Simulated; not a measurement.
### Question
Rb (bcc (W type), space group No. 229) is relaxed with PBE (plane waves, PAW). What lattice parameters of the conventional cell result?

### Answer
a = 5.671 Å.

Measured, for comparison: a (Å) 5.576 [static lattice; 0 K; as given in Gábor I. Csonka, John P. Perdew, Adrienn Ruzsinszky et al., Physical Review B (2009), arXiv:0903.4037] against 5.671. The calculation is for a static lattice.

Space group Im-3m (bcc (W type)). The cell was relaxed with PBE under the symmetry of its start.

Potentials: the later of the program's two PAW sets.
